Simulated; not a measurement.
In plane-wave PAW PBE, Si₂Mo in the MoSi2 or CaC2 type structure (I4/mmm) relaxes to a = 3.217 Å, c = 7.873 Å. Against the elements it lies at -0.49 eV/atom, with no fitted shifts.

Electronic character: metallic (no gap).

Measured, for comparison: a (Å) 3.205 [temperature not stated; as given in Orest Pavlosiuk, Przemysław Wojciech Swatek, Jian-Ping Wang et al., Physical review. B. (2022), arXiv:2202.05362] against 3.217; c (Å) 7.845 [temperature not stated; as given in Orest Pavlosiuk, Przemysław Wojciech Swatek, Jian-Ping Wang et al., Physical review. B. (2022), arXiv:2202.05362] against 7.873; ΔH_f (eV/atom) -0.50 [room temperature; 298 K; as given in Amanda Wang, Ryan Kingsbury, Matthew McDermott et al., Scientific Reports (2021), doi:10.1038/s41598-021-94550-5] against -0.49. The calculation is for a static lattice.

Symmetry was held in the PBE relaxation. No spin polarisation was allowed. The references are the lowest solids computed at this level, not always the standard phases. Spin–orbit coupling is left out wherever it is not named.

Potentials: the earlier of the program's two PAW sets.
